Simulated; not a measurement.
**AlH₄ (doublet): from Hartree-Fock to the top rungs at distance Al1–H4 along a hydrogen transfer = 1.849 Å, cc-pVDZ**

Aim: climb from Hartree-Fock through coupled cluster and multireference methods for AlH₄ (doublet) at one geometry and basis, and see what each rung misses.

Program: an electronic-structure code, Gaussian basis. Level of theory: cc-pVDZ, core rule «outside noble gas», up to 5 orbitals frozen. These are calculated values, not measurements.

The runs, in order: UHF; CCSD(T) on ROHF; CCSD(T) on UHF; BCCD(T) on ROHF; CISD; CCSDT(Q) on ROHF; CCSDT(Q) on UHF; CCSDTQ on ROHF; CCSDTQ on UHF; CASSCF and MRCISD+Q, 3 electrons in 3 orbitals; CASSCF and NEVPT2, 3 electrons in 3 orbitals; CASSCF and MRCISD+Q, 7 electrons in 8 orbitals; CASSCF and NEVPT2, 7 electrons in 8 orbitals; Full CI.

8 further runs of the same task are left out: 8 for a known fault of the program.

**1. The system**

The geometry derives from fragments relaxed apart (PBE0/def2-TZVP) and kept rigid, so it is no stationary point. A hydrogen atom is moved between rigid fragments.

5 atoms, charge 0, spin multiplicity 2.

Atoms are counted from 1 here; the program's logs count them from 0.

Bond lengths: Al1–H2 1.586 Å, Al1–H3 1.586 Å, Al1–H4 1.849 Å, H4–H5 0.789 Å. Angles: H2–Al1–H3 120.0°, H2–Al1–H4 120.0°, H3–Al1–H4 120.0°, Al1–H4–H5 180.0°.

In the tables R marks a restricted open-shell determinant and U an unrestricted one; 'pair' is the active space of 3 electrons in 3 orbitals; 'valence' is the active space of 7 electrons in 8 orbitals; energies count from the table's Hartree-Fock row.

**2. UHF**

Input file in.yaml:

```yaml
crystal:
  periodic: [false, false, false]
  atoms:
    - {symbol: Al, position_ang: [-0.094288, 0.000000, 0.000000]}
    - {symbol: H, position_ang: [-0.887212, 1.373384, 0.000000]}
    - {symbol: H, position_ang: [-0.887212, -1.373384, 0.000000]}
    - {symbol: H, position_ang: [1.754712, 0.000000, 0.000000]}
    - {symbol: H, position_ang: [2.543712, 0.000000, 0.000000]}
basis:
  gaussian: {orbitals: cc-pVDZ}
magnetization: {spin_polarized: true, initial_magnetization: 1}
hamiltonian: {xc: hf}
output: {orbitals: {seedname: orbitals}}
```

Command:

```bash
dft run in.yaml --threads 1 --pin off --events-out ev --progress --plain --max-ram 2816MiB --backend cpu
```

The log of the run:

```text
Functional definition: HF
  name "HF"
  cite "Fock, Z. Phys. 61, 126 (1930) doi:10.1007/BF01340294"
  parent pbe
  exchange = exact_x
  correlation = 0
352 factors; integrals over basis functions are off by at most 1.0e-3 eV
mean field evaluation 1: about -6642.0459 eV, gradient 6.8e0 eV
mean field evaluation 2: about -6642.0469 eV, gradient 6.8e0 eV
mean field evaluation 4: about -6642.7001 eV, gradient 6.8e-1 eV
mean field evaluation 8: about -6642.7120 eV, gradient 2.7e-2 eV
mean field evaluation 16: about -6642.6061 eV, gradient 6.8e-1 eV
mean field evaluation 32: about -6641.7357 eV, gradient 1.8e-2 eV
mean field -6642.71202475 eV, -244.1151643176 hartree, gradient 3.7e-5 eV, S^2 0.765272; 3 other end points of the search recorded, 0 dependent functions left out
reference -6642.71202475 eV, -244.1151643176 hartree; 9, 8 occupied and 29, 30 virtual orbitals, 352 factors
Total energy: -6642.71202475 eV, -244.1151643176 hartree
```

Wall time 0.25 s (1 thread of AMD EPYC 7R13, shared host).

From the report: ⟨S²⟩ of the determinant 0.765 (pure doublet: 0.75).

**3. CCSD(T) on ROHF**

in.yaml, as its differences from that of step 2:

```diff
@@ -10,4 +10,3 @@
   gaussian: {orbitals: cc-pVDZ}
-magnetization: {spin_polarized: true, initial_magnetization: 1}
-hamiltonian: {xc: hf}
-output: {orbitals: {seedname: orbitals}}
+magnetization: {spin_polarized: false, initial_magnetization: 1}
+correlation: {method: ccsd_t, electrons: outside_noble_gas}
```

Same command.

The log of the run:

```text
Functional definition: HF
  name "HF"
  cite "Fock, Z. Phys. 61, 126 (1930) doi:10.1007/BF01340294"
  parent pbe
  exchange = exact_x
  correlation = 0
352 factors; integrals over basis functions are off by at most 1.0e-3 eV
mean field evaluation 1: about -6642.0366 eV, gradient 7.9e0 eV
mean field evaluation 2: about -6642.0376 eV, gradient 7.9e0 eV
mean field evaluation 4: about -6642.6034 eV, gradient 3.2e-1 eV
mean field evaluation 8: about -6642.6047 eV, gradient 1.5e-4 eV
mean field evaluation 16: about -6641.1028 eV, gradient 7.1e0 eV
mean field evaluation 32: about -6642.5178 eV, gradient 1.9e0 eV
mean field evaluation 64: about -6642.6024 eV, gradient 4.5e-1 eV
mean field -6642.60474172 eV, -244.1112217390 hartree, gradient 1.7e-6 eV, S^2 0.750000; 6 other end points of the search recorded, 0 dependent functions left out
mean field evaluation 96: about -6641.8132 eV, gradient 6.3e-1 eV
determinant -6642.60474172 eV, -244.1112217390 hartree, with singles and doubles -6645.88638454 eV, -244.2318198884 hartree
determinant -6641.62694203 eV, -244.0752882632 hartree, with singles and doubles -6645.05542257 eV, -244.2012825992 hartree
5 core orbitals not correlated: weight in the atoms' cores, before any rotation towards them, 1.000 or more for the frozen orbitals, at most 0.000 for the correlated occupied ones
reference -6642.60474172 eV, -244.1112217390 hartree; 4, 3 occupied and 29, 30 virtual orbitals, 352 factors
second order -2.45513387 eV of doubles, -0.05121698 eV of singles
cycle   1  -3.28167067 eV  change   -2.8e-5 eV  update   3.1e-4
cycle   2  -3.28173974 eV  change   -6.9e-5 eV  update   2.0e-4
cycle   3  -3.28174725 eV  change   -7.5e-6 eV  update   6.3e-5
cycle   4  -3.28173862 eV  change    8.6e-6 eV  update   2.3e-5
cycle   5  -3.28175025 eV  change   -1.2e-5 eV  update   5.6e-6
cycle   6  -3.28175620 eV  change   -6.0e-6 eV  update   1.5e-6
perturbative correction -0.04498753 eV, -0.0016532614 hartree
Total energy: -6645.93148546 eV, -244.2334773164 hartree
```

Wall time 1.4 s (1 thread of AMD EPYC 7R13, shared host).

From the report: correlation -3.3267 eV; T1 0.020; largest double amplitude 0.03.

**4. CCSD(T) on UHF**

in.yaml, as its differences from that of step 3:

```diff
@@ -10,3 +10,3 @@
   gaussian: {orbitals: cc-pVDZ}
-magnetization: {spin_polarized: false, initial_magnetization: 1}
+magnetization: {spin_polarized: true, initial_magnetization: 1}
 correlation: {method: ccsd_t, electrons: outside_noble_gas}
```

Launched as before.

The log of the run:

```text
Functional definition: HF
  name "HF"
  cite "Fock, Z. Phys. 61, 126 (1930) doi:10.1007/BF01340294"
  parent pbe
  exchange = exact_x
  correlation = 0
352 factors; integrals over basis functions are off by at most 1.0e-3 eV
mean field evaluation 1: about -6642.0459 eV, gradient 6.8e0 eV
mean field evaluation 2: about -6642.0469 eV, gradient 6.8e0 eV
mean field evaluation 4: about -6642.7001 eV, gradient 6.8e-1 eV
mean field evaluation 8: about -6642.7120 eV, gradient 2.7e-2 eV
mean field evaluation 16: about -6642.7085 eV, gradient 3.0e-1 eV
mean field evaluation 32: about -6642.2039 eV, gradient 1.4e0 eV
mean field evaluation 64: about -6642.7120 eV, gradient 2.5e-2 eV
mean field -6642.71202475 eV, -244.1151643176 hartree, gradient 1.9e-6 eV, S^2 0.765272; 4 other end points of the search recorded, 0 dependent functions left out
determinant -6642.71202475 eV, -244.1151643176 hartree, with singles and doubles -6645.88736182 eV, -244.2318558028 hartree
determinant -6641.73475331 eV, -244.0792502546 hartree, with singles and doubles -6645.05734616 eV, -244.2013532899 hartree
5 core orbitals not correlated: weight in the atoms' cores, before any rotation towards them, 1.000 or more for the frozen orbitals, at most 0.000 for the correlated occupied ones
reference -6642.71202475 eV, -244.1151643176 hartree; 4, 3 occupied and 29, 30 virtual orbitals, 352 factors
second order -2.39856367 eV of doubles, -0.00000000 eV of singles
cycle   1  -3.17537986 eV  change   -4.3e-5 eV  update   3.4e-4
cycle   2  -3.17544363 eV  change   -6.4e-5 eV  update   2.2e-4
cycle   3  -3.17544215 eV  change    1.5e-6 eV  update   6.9e-5
cycle   4  -3.17542715 eV  change    1.5e-5 eV  update   2.7e-5
cycle   5  -3.17544178 eV  change   -1.5e-5 eV  update   7.1e-6
cycle   6  -3.17545176 eV  change   -1.0e-5 eV  update   2.1e-6
cycle   7  -3.17545410 eV  change   -2.3e-6 eV  update   6.7e-7
perturbative correction -0.04367731 eV, -0.0016051115 hartree
Total energy: -6645.93115616 eV, -244.2334652150 hartree
```

It took 1.1 s on 1 thread of AMD EPYC 7R13, shared host.

From the report: ⟨S²⟩ of the determinant 0.765 (pure doublet: 0.75); correlation -3.2191 eV; T1 0.014; largest double amplitude 0.03.

**5. BCCD(T) on ROHF**

in.yaml, as its differences from that of step 4:

```diff
@@ -10,3 +10,3 @@
   gaussian: {orbitals: cc-pVDZ}
-magnetization: {spin_polarized: true, initial_magnetization: 1}
-correlation: {method: ccsd_t, electrons: outside_noble_gas}
+magnetization: {spin_polarized: false, initial_magnetization: 1}
+correlation: {method: bccd_t, electrons: outside_noble_gas}
```

Same command.

The log of the run:

```text
Functional definition: HF
  name "HF"
  cite "Fock, Z. Phys. 61, 126 (1930) doi:10.1007/BF01340294"
  parent pbe
  exchange = exact_x
  correlation = 0
352 factors; integrals over basis functions are off by at most 1.0e-3 eV
mean field evaluation 1: about -6642.0366 eV, gradient 7.9e0 eV
mean field evaluation 2: about -6642.0376 eV, gradient 7.9e0 eV
mean field evaluation 4: about -6642.6034 eV, gradient 3.2e-1 eV
mean field evaluation 8: about -6642.6047 eV, gradient 1.5e-4 eV
mean field evaluation 16: about -6641.1028 eV, gradient 7.1e0 eV
mean field evaluation 32: about -6642.5178 eV, gradient 1.9e0 eV
mean field evaluation 64: about -6642.6024 eV, gradient 4.5e-1 eV
mean field -6642.60474172 eV, -244.1112217390 hartree, gradient 1.7e-6 eV, S^2 0.750000; 6 other end points of the search recorded, 0 dependent functions left out
mean field evaluation 96: about -6641.8132 eV, gradient 6.3e-1 eV
determinant -6642.60474172 eV, -244.1112217390 hartree, with singles and doubles -6645.88638454 eV, -244.2318198884 hartree
determinant -6641.62694203 eV, -244.0752882632 hartree, with singles and doubles -6645.05542257 eV, -244.2012825992 hartree
5 core orbitals not correlated: weight in the atoms' cores, before any rotation towards them, 1.000 or more for the frozen orbitals, at most 0.000 for the correlated occupied ones
reference -6642.60474172 eV, -244.1112217390 hartree; 4, 3 occupied and 29, 30 virtual orbitals, 352 factors
second order -2.45513387 eV of doubles, -0.05121698 eV of singles
cycle   1  -3.28278145 eV  change   -1.1e-3 eV  update   3.0e-3
cycle   2  -3.28155282 eV  change    1.2e-3 eV  update   1.2e-3
cycle   3  -3.28111074 eV  change    4.4e-4 eV  update   5.3e-4
cycle   4  -3.28111569 eV  change   -4.9e-6 eV  update   1.3e-4
cycle   5  -3.28111444 eV  change    1.2e-6 eV  update   3.8e-5
cycle   6  -3.28111765 eV  change   -3.2e-6 eV  update   1.6e-5
cycle   7  -3.28112314 eV  change   -5.5e-6 eV  update   6.2e-6
perturbative correction -0.04548694 eV, -0.0016716143 hartree
Total energy: -6645.93135180 eV, -244.2334724046 hartree
```

It took 1.5 s on 1 thread of AMD EPYC 7R13, shared host.

From the report: correlation -3.3266 eV; largest double amplitude 0.03.

**6. CISD**

in.yaml, as its differences from that of step 5:

```diff
@@ -11,2 +11,2 @@
 magnetization: {spin_polarized: false, initial_magnetization: 1}
-correlation: {method: bccd_t, electrons: outside_noble_gas}
+correlation: {active_space: {ras: {orbitals: [3, 1, 29], electrons: 7, max_holes: 2, max_particles: 2}, fixed_orbitals: true}}
```

The command is unchanged.

The log of the run:

```text
Functional definition: HF
  name "HF"
  cite "Fock, Z. Phys. 61, 126 (1930) doi:10.1007/BF01340294"
  parent pbe
  exchange = exact_x
  correlation = 0
352 factors; integrals over basis functions are off by at most 1.0e-3 eV
mean field evaluation 1: about -6642.0366 eV, gradient 7.9e0 eV
mean field evaluation 2: about -6642.0376 eV, gradient 7.9e0 eV
mean field evaluation 4: about -6642.6034 eV, gradient 3.2e-1 eV
mean field evaluation 8: about -6642.6047 eV, gradient 1.5e-4 eV
mean field evaluation 16: about -6641.6269 eV, gradient 1.3e-5 eV
mean field evaluation 32: about -6641.6269 eV, gradient 2.0e-6 eV
mean field -6642.60474172 eV, -244.1112217390 hartree, gradient 1.7e-6 eV, S^2 0.750000; 6 other end points of the search recorded, 0 dependent functions left out
reference -6642.60474172 eV, -244.1112217390 hartree; 9, 8 occupied and 29, 30 virtual orbitals, 352 factors
state -6645.74943759 eV, -244.2267871806 hartree
Total energy: -6645.74943759 eV, -244.2267871806 hartree
```

Run time: 0.92 s. Hardware: 1 thread of AMD EPYC 7R13, shared host.

From the report: 6,194 determinants.

**7. CCSDT(Q) on ROHF**

in.yaml, as its differences from that of step 6:

```diff
@@ -11,2 +11,2 @@
 magnetization: {spin_polarized: false, initial_magnetization: 1}
-correlation: {active_space: {ras: {orbitals: [3, 1, 29], electrons: 7, max_holes: 2, max_particles: 2}, fixed_orbitals: true}}
+correlation: {method: ccsdt_q, electrons: outside_noble_gas}
```

The command is unchanged.

The log of the run:

```text
Functional definition: HF
  name "HF"
  cite "Fock, Z. Phys. 61, 126 (1930) doi:10.1007/BF01340294"
  parent pbe
  exchange = exact_x
  correlation = 0
670 factors; integrals over basis functions are off by at most 2.3e-7 eV
mean field evaluation 1: about -6642.0364 eV, gradient 7.9e0 eV
mean field evaluation 2: about -6642.0376 eV, gradient 7.9e0 eV
mean field evaluation 4: about -6642.6033 eV, gradient 3.2e-1 eV
mean field evaluation 8: about -6642.6048 eV, gradient 1.7e-4 eV
mean field evaluation 16: about -6641.1029 eV, gradient 7.1e0 eV
mean field evaluation 32: about -6642.5175 eV, gradient 1.9e0 eV
mean field evaluation 64: about -6642.6025 eV, gradient 4.5e-1 eV
mean field -6642.60478466 eV, -244.1112233170 hartree, gradient 1.7e-6 eV, S^2 0.750000; 6 other end points of the search recorded, 0 dependent functions left out
mean field evaluation 96: about -6641.8132 eV, gradient 6.3e-1 eV
determinant -6642.60478466 eV, -244.1112233170 hartree, with singles and doubles -6645.88642217 eV, -244.2318212712 hartree
determinant -6641.62697968 eV, -244.0752896469 hartree, with singles and doubles -6645.05545283 eV, -244.2012837110 hartree
5 core orbitals not correlated: weight in the atoms' cores, before any rotation towards them, 1.000 or more for the frozen orbitals, at most 0.000 for the correlated occupied ones
reference -6642.60478466 eV, -244.1112233170 hartree; 4, 3 occupied and 29, 30 virtual orbitals, 670 factors
second order -2.45517311 eV of doubles, -0.05121724 eV of singles
cycle   1  -3.05742600 eV  change   -5.5e-1 eV  update   5.9e-2
cycle   2  -3.32232101 eV  change   -2.6e-1 eV  update   2.6e-2
cycle   3  -3.33864749 eV  change   -1.6e-2 eV  update   8.9e-3
cycle   4  -3.34336394 eV  change   -4.7e-3 eV  update   3.8e-3
cycle   5  -3.34223666 eV  change    1.1e-3 eV  update   1.4e-3
cycle   6  -3.34204057 eV  change    2.0e-4 eV  update   6.5e-4
cycle   7  -3.34248474 eV  change   -4.4e-4 eV  update   2.7e-4
cycle   8  -3.34257064 eV  change   -8.6e-5 eV  update   9.6e-5
cycle   9  -3.34251487 eV  change    5.6e-5 eV  update   3.7e-5
cycle  10  -3.34250872 eV  change    6.2e-6 eV  update   1.5e-5
cycle  11  -3.34251106 eV  change   -2.3e-6 eV  update   6.3e-6
cycle  12  -3.34251153 eV  change   -4.8e-7 eV  update   2.1e-6
cycle  13  -3.34251189 eV  change   -3.5e-7 eV  update   9.7e-7
cycle  14  -3.34251098 eV  change    9.0e-7 eV  update   3.9e-7
cycle  15  -3.34251071 eV  change    2.7e-7 eV  update   1.5e-7
perturbative correction -0.00092620 eV, -0.0000340371 hartree
Total energy: -6645.94822157 eV, -244.2340923571 hartree
```

Run time: 8.5 s. Hardware: 1 thread of AMD EPYC 7R13, shared host.

From the report: correlation -3.3434 eV; T1 0.020; largest double amplitude 0.03.

**8. CCSDT(Q) on UHF**

in.yaml, as its differences from that of step 7:

```diff
@@ -10,3 +10,3 @@
   gaussian: {orbitals: cc-pVDZ}
-magnetization: {spin_polarized: false, initial_magnetization: 1}
+magnetization: {spin_polarized: true, initial_magnetization: 1}
 correlation: {method: ccsdt_q, electrons: outside_noble_gas}
```

Same command.

The log of the run:

```text
Functional definition: HF
  name "HF"
  cite "Fock, Z. Phys. 61, 126 (1930) doi:10.1007/BF01340294"
  parent pbe
  exchange = exact_x
  correlation = 0
670 factors; integrals over basis functions are off by at most 2.3e-7 eV
mean field evaluation 1: about -6642.0457 eV, gradient 6.8e0 eV
mean field evaluation 2: about -6642.0469 eV, gradient 6.8e0 eV
mean field evaluation 4: about -6642.7002 eV, gradient 6.8e-1 eV
mean field evaluation 8: about -6642.7120 eV, gradient 2.7e-2 eV
mean field evaluation 16: about -6642.7082 eV, gradient 3.0e-1 eV
mean field evaluation 32: about -6642.2040 eV, gradient 1.4e0 eV
mean field evaluation 64: about -6642.7120 eV, gradient 2.6e-2 eV
mean field -6642.71206810 eV, -244.1151659107 hartree, gradient 1.9e-6 eV, S^2 0.765272; 4 other end points of the search recorded, 0 dependent functions left out
determinant -6642.71206810 eV, -244.1151659107 hartree, with singles and doubles -6645.88739937 eV, -244.2318571827 hartree
determinant -6641.73479176 eV, -244.0792516678 hartree, with singles and doubles -6645.05737645 eV, -244.2013544029 hartree
5 core orbitals not correlated: weight in the atoms' cores, before any rotation towards them, 1.000 or more for the frozen orbitals, at most 0.000 for the correlated occupied ones
reference -6642.71206810 eV, -244.1151659107 hartree; 4, 3 occupied and 29, 30 virtual orbitals, 670 factors
second order -2.39860218 eV of doubles, -0.00000000 eV of singles
cycle   1  -2.94028852 eV  change   -5.4e-1 eV  update   5.9e-2
cycle   2  -3.21114379 eV  change   -2.7e-1 eV  update   2.7e-2
cycle   3  -3.23123815 eV  change   -2.0e-2 eV  update   9.4e-3
cycle   4  -3.23596993 eV  change   -4.7e-3 eV  update   3.8e-3
cycle   5  -3.23507994 eV  change    8.9e-4 eV  update   1.6e-3
cycle   6  -3.23499560 eV  change    8.4e-5 eV  update   6.6e-4
cycle   7  -3.23539926 eV  change   -4.0e-4 eV  update   2.7e-4
cycle   8  -3.23547318 eV  change   -7.4e-5 eV  update   1.0e-4
cycle   9  -3.23540719 eV  change    6.6e-5 eV  update   3.8e-5
cycle  10  -3.23540141 eV  change    5.8e-6 eV  update   1.6e-5
cycle  11  -3.23540356 eV  change   -2.2e-6 eV  update   7.1e-6
cycle  12  -3.23540508 eV  change   -1.5e-6 eV  update   2.6e-6
cycle  13  -3.23540540 eV  change   -3.2e-7 eV  update   1.1e-6
cycle  14  -3.23540428 eV  change    1.1e-6 eV  update   4.5e-7
cycle  15  -3.23540397 eV  change    3.0e-7 eV  update   1.8e-7
perturbative correction -0.00100617 eV, -0.0000369762 hartree
Total energy: -6645.94847825 eV, -244.2341017899 hartree
```

Run time: 8 s. Hardware: 1 thread of AMD EPYC 7R13, shared host.

From the report: ⟨S²⟩ of the determinant 0.765 (pure doublet: 0.75); correlation -3.2364 eV; T1 0.015; largest double amplitude 0.04.

**9. CCSDTQ on ROHF**

in.yaml, as its differences from that of step 8:

```diff
@@ -10,3 +10,3 @@
   gaussian: {orbitals: cc-pVDZ}
-magnetization: {spin_polarized: true, initial_magnetization: 1}
-correlation: {method: ccsdt_q, electrons: outside_noble_gas}
+magnetization: {spin_polarized: false, initial_magnetization: 1}
+correlation: {method: ccsdtq, electrons: outside_noble_gas}
```

Command:

```bash
dft run in.yaml --threads 2 --pin off --events-out ev --progress --plain --max-ram 16896MiB --backend cuda --devices 0, --max-vram 18GiB
```

The log of the run:

```text
Functional definition: HF
  name "HF"
  cite "Fock, Z. Phys. 61, 126 (1930) doi:10.1007/BF01340294"
  parent pbe
  exchange = exact_x
  correlation = 0
670 factors; integrals over basis functions are off by at most 2.3e-7 eV
mean field evaluation 1: about -6642.0364 eV, gradient 7.9e0 eV
mean field evaluation 2: about -6642.0376 eV, gradient 7.9e0 eV
mean field evaluation 4: about -6642.6035 eV, gradient 3.2e-1 eV
mean field evaluation 8: about -6642.6048 eV, gradient 1.7e-4 eV
mean field evaluation 16: about -6641.1029 eV, gradient 7.1e0 eV
mean field evaluation 32: about -6642.5178 eV, gradient 1.9e0 eV
mean field evaluation 64: about -6642.6025 eV, gradient 4.5e-1 eV
mean field -6642.60478466 eV, -244.1112233170 hartree, gradient 1.7e-6 eV, S^2 0.750000; 6 other end points of the search recorded, 0 dependent functions left out
mean field evaluation 96: about -6641.8133 eV, gradient 6.3e-1 eV
determinant -6642.60478466 eV, -244.1112233170 hartree, with singles and doubles -6645.88642112 eV, -244.2318212327 hartree
determinant -6641.62697968 eV, -244.0752896469 hartree, with singles and doubles -6645.05545209 eV, -244.2012836841 hartree
5 core orbitals not correlated: weight in the atoms' cores, before any rotation towards them, 1.000 or more for the frozen orbitals, at most 0.000 for the correlated occupied ones
reference -6642.60478466 eV, -244.1112233170 hartree; 4, 3 occupied and 29, 30 virtual orbitals, 670 factors
second order -2.45517311 eV of doubles, -0.05121724 eV of singles
cycle   1  -3.05742712 eV  change   -5.5e-1 eV  update   5.9e-2
cycle   2  -3.32329257 eV  change   -2.7e-1 eV  update   2.6e-2
cycle   3  -3.33792170 eV  change   -1.5e-2 eV  update   9.1e-3
cycle   4  -3.34422689 eV  change   -6.3e-3 eV  update   4.0e-3
cycle   5  -3.34357722 eV  change    6.5e-4 eV  update   1.5e-3
cycle   6  -3.34326573 eV  change    3.1e-4 eV  update   6.8e-4
cycle   7  -3.34364828 eV  change   -3.8e-4 eV  update   2.9e-4
cycle   8  -3.34376584 eV  change   -1.2e-4 eV  update   1.0e-4
cycle   9  -3.34371905 eV  change    4.7e-5 eV  update   4.1e-5
cycle  10  -3.34370891 eV  change    1.0e-5 eV  update   1.8e-5
cycle  11  -3.34370815 eV  change    7.5e-7 eV  update   7.8e-6
cycle  12  -3.34370963 eV  change   -1.5e-6 eV  update   3.3e-6
cycle  13  -3.34371046 eV  change   -8.3e-7 eV  update   1.4e-6
cycle  14  -3.34370962 eV  change    8.5e-7 eV  update   7.1e-7
cycle  15  -3.34370926 eV  change    3.5e-7 eV  update   4.3e-7
Total energy: -6645.94849392 eV, -244.2341023659 hartree
```

It took 8.5 s on 1 × H100 (card shared with other runs) with 2 threads of AMD EPYC 7R13, shared host; peak host memory 0.86 GiB.

From the report: correlation -3.3437 eV; T1 0.020; largest double amplitude 0.03.

[end of part 1 of 2]
